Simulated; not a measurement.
# NH2O (doublet): trial inputs and their diagnosis at distance N1–O2 = 4.693 Å

2 inputs are run for NH2O (doublet) as typed; the log has to tell whether the result can be used and what must change.

Computed with an electronic-structure code, Gaussian basis. Level: the settings change from run to run.

32 further runs of the same task are left out: 3 for a known fault of the program, 1 for a mislabelled method, 22 that didn't finish, 6 set aside as unsound or not needed.

**1. The system**

The geometry derives from a PBE0/def2-TZVP stationary point (not a proven minimum). One bond is set to the value named and the two fragments are kept rigid.

4 atoms, charge 0, spin multiplicity 2.

Atoms are counted from 1 here; the program's logs count them from 0.

Bond lengths: N1–H3 1.026 Å, O2–H4 0.964 Å.

**2. Input 1**

File in.yaml:

```yaml
crystal:
  periodic: [false, false, false]
  atoms:
    - {symbol: N, position_ang: [0.000000, -0.586527, 2.282254]}
    - {symbol: O, position_ang: [0.000000, 0.546858, -2.271831]}
    - {symbol: H, position_ang: [0.000000, 0.341708, 2.719242]}
    - {symbol: H, position_ang: [0.000000, -0.302040, -2.729666]}
basis:
  gaussian: {orbitals: cc-pVDZ}
magnetization: {spin_polarized: false, initial_magnetization: 1}
correlation: {method: sc_nevpt2, electrons: valence, active_space: {window: {electrons: 3, orbitals: 2}, states: [{multiplicity: 2, weights: [1, 0.5, 0.5]}], root: 0}}
accuracy: high
scf: {lower_state_search: full}
```

Command:

```
> dft run in.yaml --threads 1 --pin off --events-out ev --progress --plain --max-ram 2393MiB
```

Standard output:

```text
Functional definition: HF
  name "HF"
  cite "Fock, Z. Phys. 61, 126 (1930) doi:10.1007/BF01340294"
  parent pbe
  exchange = exact_x
  correlation = 0
646 factors; integrals over basis functions are off by at most 2.1e-9 eV
mean field evaluation 1: about -3529.8786 eV, gradient 5.3e1 eV
mean field evaluation 2: about -3529.8962 eV, gradient 5.3e1 eV
mean field evaluation 4: about -3533.6907 eV, gradient 3.0e1 eV
mean field evaluation 8: about -3543.1121 eV, gradient 2.2e1 eV
mean field evaluation 16: about -3544.2422 eV, gradient 2.2e-1 eV
mean field evaluation 32: about -3544.2338 eV, gradient 4.6e-3 eV
mean field evaluation 64: about -3544.2419 eV, gradient 2.7e-2 eV
mean field evaluation 96: about -3544.2423 eV, gradient 2.3e-3 eV
mean field evaluation 128: about -3544.2424 eV, gradient 2.4e-3 eV
mean field evaluation 160: about -3544.2357 eV, gradient 1.5e0 eV
mean field evaluation 192: about -3544.2332 eV, gradient 1.2e-1 eV
mean field evaluation 224: about -3544.2241 eV, gradient 4.6e-7 eV
mean field evaluation 256: about -3544.2209 eV, gradient 3.9e-1 eV
mean field evaluation 288: about -3544.2338 eV, gradient 6.3e-8 eV
mean field evaluation 320: about -3544.2241 eV, gradient 1.6e-7 eV
mean field evaluation 352: about -3544.2408 eV, gradient 6.4e-7 eV
mean field evaluation 384: about -3544.2408 eV, gradient 1.5e-8 eV
mean field evaluation 416: about -3544.2395 eV, gradient 6.8e-1 eV
mean field -3544.24236603 eV, -130.2485045777 hartree, gradient 2.4e-8 eV, S^2 0.750000; 22 other end points of the search recorded, 0 dependent functions left out
reference -3544.24236603 eV, -130.2485045777 hartree; 9, 8 occupied and 29, 30 virtual orbitals, 646 factors
Error: 3 states are sought, and the space of determinants holds 2 states of this symmetry and spin
```

It took 1.4 s on 1 thread of Intel Xeon 6975P-C, shared host.

What is wrong: The run stopped with an error. It says: «3 states are sought, and the space of determinants holds 2 states of this symmetry and spin». Cure: ask for fewer states or enlarge the space.

**3. Input 2**

File in.yaml:

```yaml
crystal:
  periodic: [false, false, false]
  atoms:
    - {symbol: N, position_ang: [0.000000, -0.586527, 2.282254]}
    - {symbol: O, position_ang: [0.000000, 0.546858, -2.271831]}
    - {symbol: H, position_ang: [0.000000, 0.341708, 2.719242]}
    - {symbol: H, position_ang: [0.000000, -0.302040, -2.729666]}
basis:
  gaussian: {orbitals: "6-31++G**"}
magnetization: {spin_polarized: false, initial_magnetization: 1}
correlation: {active_space: {ras: {orbitals: [6, 1, 41], electrons: 10, max_holes: 2, max_particles: 2}, fixed_orbitals: true}}
```

Same command.

Standard output:

```text
Functional definition: HF
  name "HF"
  cite "Fock, Z. Phys. 61, 126 (1930) doi:10.1007/BF01340294"
  parent pbe
  exchange = exact_x
  correlation = 0
457 factors; integrals over basis functions are off by at most 6.8e-4 eV
mean field evaluation 1: about -3530.0920 eV, gradient 5.5e1 eV
mean field evaluation 2: about -3530.0989 eV, gradient 5.5e1 eV
mean field evaluation 4: about -3534.7883 eV, gradient 2.9e1 eV
mean field evaluation 8: about -3543.5887 eV, gradient 1.6e1 eV
mean field evaluation 16: about -3544.2497 eV, gradient 2.9e-3 eV
mean field evaluation 32: about -3544.2398 eV, gradient 9.5e-7 eV
mean field evaluation 64: about -3544.2497 eV, gradient 3.7e-3 eV
mean field evaluation 96: about -3544.2496 eV, gradient 2.5e-3 eV
mean field evaluation 128: about -3544.2495 eV, gradient 2.4e-2 eV
mean field evaluation 160: about -3544.2496 eV, gradient 1.6e-2 eV
mean field evaluation 192: about -3544.2497 eV, gradient 2.4e-3 eV
mean field evaluation 224: about -3544.2386 eV, gradient 1.5e-1 eV
mean field evaluation 256: about -3544.2482 eV, gradient 1.4e-1 eV
mean field evaluation 288: about -3544.2354 eV, gradient 7.1e-1 eV
mean field evaluation 320: about -3544.2398 eV, gradient 2.5e-6 eV
mean field evaluation 352: about -3544.2398 eV, gradient 6.1e-5 eV
mean field -3544.24971979 eV, -130.2487748237 hartree, gradient 2.6e-6 eV, S^2 0.750000; 17 other end points of the search recorded, 0 dependent functions left out
reference -3544.24971979 eV, -130.2487748237 hartree; 9, 8 occupied and 41, 42 virtual orbitals, 457 factors
Error: 10 electrons in 48 orbitals form no window around the highest filled level of the reference
```

It took 1.5 s on 1 thread of Intel Xeon 6975P-C, shared host.

Diagnosis: The run stopped with an error. The electron count of the restricted space is wrong. Fix: count the correlated electrons again.

**4. Summary**

```
input                level                ended                                                                                        cause   time
    1  NEVPT2(3,2)/cc-pVDZ  stopped by an error  3 states are sought, and the space of determinants holds 2 states of this symmetry and spin  1.4 s
    2       CISD/6-31++G**  stopped by an error                                          the electron count of the restricted space is wrong  1.5 s
```

2 stopped by an error.
